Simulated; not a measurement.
# CHB (quintet): trial inputs and their diagnosis

3 inputs are run for CHB (quintet) as typed; the log has to tell whether the result can be used and what must change.

Computed with an electronic-structure code, Gaussian basis. Level: the settings change from run to run.

21 further runs of the same task are left out: 7 that didn't finish, 14 set aside as unsound or not needed. Runs told in other sessions of the task aren't counted.

**1. The system**

The geometry is a PBE0/def2-TZVP stationary point (not a proven minimum) of the parent state, kept for this charge and spin.

3 atoms, charge 0, spin multiplicity 5.

Atoms are counted from 1 here; the program's logs count them from 0.

Bond lengths: B1–C2 1.353 Å, C2–H3 1.071 Å. Angles: B1–C2–H3 180.0°.

**2. Attempt 1**

Contents of in.yaml:

```yaml
crystal:
  periodic: [false, false, false]
  atoms:
    - {symbol: B, position_ang: [0.000000, 0.000000, 1.259200]}
    - {symbol: C, position_ang: [0.000000, 0.000000, -0.094199]}
    - {symbol: H, position_ang: [0.000000, 0.000000, -1.165001]}
basis:
  gaussian: {orbitals: 6-31G}
magnetization: {spin_polarized: false, initial_magnetization: 4}
correlation: {method: fic_mrcisd_q, electrons: outside_noble_gas, active_space: {window: {electrons: 6, orbitals: 6}, states: [{multiplicity: 5, weights: [1, 1]}], root: 2}}
```

The run is started by

```bash
$ dft run in.yaml --threads 1 --pin off --events-out ev --progress --plain --max-ram 2393MiB
```

Standard output:

```text
Error: the active space averages no state 2, counted from zero
```

It took 0.03 s on 1 thread of Arm Neoverse V1, shared host.

Diagnosis: The run was refused. The root asked for lies beyond the states averaged. To mend it, average more states or name a lower root.

**3. Attempt 2**

Contents of in.yaml:

```yaml
crystal:
  periodic: [false, false, false]
  atoms:
    - {symbol: B, position_ang: [0.000000, 0.000000, 1.259200]}
    - {symbol: C, position_ang: [0.000000, 0.000000, -0.094199]}
    - {symbol: H, position_ang: [0.000000, 0.000000, -1.165001]}
basis:
  gaussian: {orbitals: def2-SVP}
correlation: {method: sc_nevpt2, electrons: outside_noble_gas, active_space: {window: {electrons: 6, orbitals: 6}}}
magnetization: {spin_polarized: true, initial_magnetization: 4}
```

Launched as before.

Standard output:

```text
Error: invalid value for `correlation.active_space`: it starts from restricted Hartree–Fock orbitals; set hamiltonian.xc: hf without magnetization.spin_polarized
```

It took 0.03 s on 1 thread of Arm Neoverse V1, shared host.

What is wrong: The run was refused. An active space is asked on unrestricted orbitals. Fix: drop spin_polarized: true.

**4. Attempt 3**

Contents of in.yaml:

```yaml
crystal:
  periodic: [false, false, false]
  atoms:
    - {symbol: B, position_ang: [0.000000, 0.000000, 1.259200]}
    - {symbol: C, position_ang: [0.000000, 0.000000, -0.094199]}
    - {symbol: H, position_ang: [0.000000, 0.000000, -1.165001]}
basis:
  gaussian: {orbitals: def2-TZVPP}
magnetization: {spin_polarized: false, initial_magnetization: 4}
correlation: {method: ccsdtq, electrons: all}
scf: {lower_state_search: off}
```

Same command.

Standard output:

```text
Functional definition: HF
  name "HF"
  cite "Fock, Z. Phys. 61, 126 (1930) doi:10.1007/BF01340294"
  parent pbe
  exchange = exact_x
  correlation = 0
these checks for a lower state are left out or cut short: stability, starts, cluster_reference, orbital_swaps, neighbouring_geometries, increment
883 factors; integrals over basis functions are off by at most 1.7e-7 eV
mean field evaluation 1: about -1708.9207 eV, gradient 1.3e1 eV
mean field evaluation 2: about -1708.9239 eV, gradient 1.3e1 eV
mean field evaluation 4: about -1710.7161 eV, gradient 2.0e0 eV
mean field evaluation 8: about -1710.7361 eV, gradient 9.4e-2 eV
mean field -1710.73615341 eV, -62.8683940591 hartree, gradient 4.0e-6 eV, S^2 6.000000; 0 other end points of the search recorded, 0 dependent functions left out
reference -1710.73615341 eV, -62.8683940591 hartree; 8, 4 occupied and 68, 72 virtual orbitals, 883 factors
Error: with its amplitudes the run needs 41.27 GiB of memory by its plan, which may be too low or too high, and 2.33 GiB are given
refused for memory
```

It took 1.9 s on 1 thread of Arm Neoverse V1, shared host.

What is wrong: The run was refused for memory. The method is too large for the memory allowed. To mend it, freeze cores, shrink the basis or take a lower level.

**5. How the runs ended**

| attempt | level | ended | cause | time |
| --- | --- | --- | --- | --- |
| 1 | MRCISD+Q(6,6)/6-31G | refused | the root asked for lies beyond the states averaged | 0.03 s |
| 2 | NEVPT2(6,6)/def2-SVP | refused | an active space is asked on unrestricted orbitals | 0.03 s |
| 3 | CCSDTQ on ROHF/def2-TZVPP | out of memory | the method is too large for the memory allowed | 1.9 s |

2 refused, 1 out of memory.
